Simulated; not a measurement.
System: fcc Al. Method: r²SCAN (PAW).

Numerical settings: plane-wave cutoff 600 eV, 28×28×28 k mesh, Fermi–Dirac smearing of a width set by the program, scalar-relativistic PAW data made under PBE.

Cell (relaxed at this level):

Al has the cubic space group Fm-3m (No. 225), the fcc (Cu type) structure, Pearson symbol cF4. Conventional cell: a = 3.992 Å, b = 3.992 Å, c = 3.992 Å, α = 90.00°, β = 90.00°, γ = 90.00°. Al on 4a has 12 Al at 2.822 Å (cuboctahedral). (Neighbours: up to the widest gap in distance over summed covalent radii, below 1.35, at either atom.)
(The calculation used a cell of 1 atom; values per cell refer to that cell.)

Question: What does this level give for the elastic constant C11, Poisson ratio, elastic constant C44 and elastic constant C12?

Answer: 
elastic constant C11: 132 GPa
Poisson ratio: 0.330
elastic constant C44: 40.4 GPa
elastic constant C12: 73.3 GPa

Measured, for comparison: elastic constant C11 114 GPa, elastic constant C44 31.6 GPa, elastic constant C12 61.9 GPa (0 K, low-temperature values given for 0 K; zero-point effects included; as tabulated in Li et al. (2021), arXiv:2102.01972). Computed (rounded) less measured: elastic constant C11 +16 %, elastic constant C44 +28 %, elastic constant C12 +18 %.

Elastic constants are with the ions relaxed.

The computed numbers hold no vibrational or temperature effects.

Cost on a shared machine: about 5 core-minutes (a rough figure).
